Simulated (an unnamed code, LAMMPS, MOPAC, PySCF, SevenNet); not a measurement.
# Lattice parameter a of cubic BN: levels of theory against measurement

Reference value: 3.593 Å (measured, corrected for zero-point motion; as tabulated in Goldzak et al. (2022), arXiv:2208.04865).

```json
[
 {"level (code)": "Tersoff BNC.tersoff (LAMMPS)", "value (Å)": "3.494", "error (%)": "-2.76"},
 {"level (code)": "MNDO semi-empirical Hartree-Fock (MOPAC)", "value (Å)": "3.689", "error (%)": "+2.67"},
 {"level (code)": "SevenNet-0", "value (Å)": "3.619", "error (%)": "+0.72"},
 {"level (code)": "LDA (unnamed code)", "value (Å)": "3.581", "error (%)": "-0.33"},
 {"level (code)": "PBE (unnamed code)", "value (Å)": "3.625", "error (%)": "+0.89"},
 {"level (code)": "PBE-D3(BJ) (unnamed code)", "value (Å)": "3.607", "error (%)": "+0.39"},
 {"level (code)": "r²SCAN (unnamed code)", "value (Å)": "3.610", "error (%)": "+0.47"},
 {"level (code)": "LC-ωPBE (unnamed code)", "value (Å)": "3.590", "error (%)": "-0.08"},
 {"level (code)": "CCSD (PySCF)", "value (Å)": "3.594 ± 0.02", "error (%)": "+0.03"}
]
```

Leaving aside Tersoff BNC.tersoff (doubt noted below): Once the reference is moved by up to 0.11 % (a margin picked here for doubts on the reference and the settings) and values within 0.10 % count as equal, the nearest can be CCSD (+0.03 %) or LC-ωPBE (-0.08 %). This takes the computed values as printed: CCSD's bar of ±0.02 Å is wider than its distance from the reference, so its place is not settled. Farthest off among them: MNDO semi-empirical Hartree-Fock (MOPAC) (+2.67 %). Within 2 %: SevenNet-0, LDA, PBE, PBE-D3(BJ), r²SCAN, LC-ωPBE, CCSD.

A ± on a computed value is a rough bar: the spread of its extrapolation, a floor set from checks against published values, or a statistical error. Tersoff BNC.tersoff: the potential was made for sheet-like nanostructures of BN and carbon, not for the cubic crystal. MNDO semi-empirical Hartree-Fock (MOPAC): the method was fitted mainly to molecules. MNDO semi-empirical Hartree-Fock (MOPAC): the run uses a supercell at the zone centre in place of a k mesh. Cutoffs and k meshes differ between the levels. The unnamed code's density-functional and Hartree–Fock values are scalar-relativistic unless marked +SOC, with PAW data made under PBE.

Empirical potentials (Tersoff BNC.tersoff) are fitted to chosen data: where that held the value shown, agreement is built in, and what lay outside the fit can be far off. Machine-learned potentials (SevenNet-0) are trained on DFT data: a solid inside that data is no test of them.

Differences are worked out from the printed values.

The unnamed code is a first-principles code.
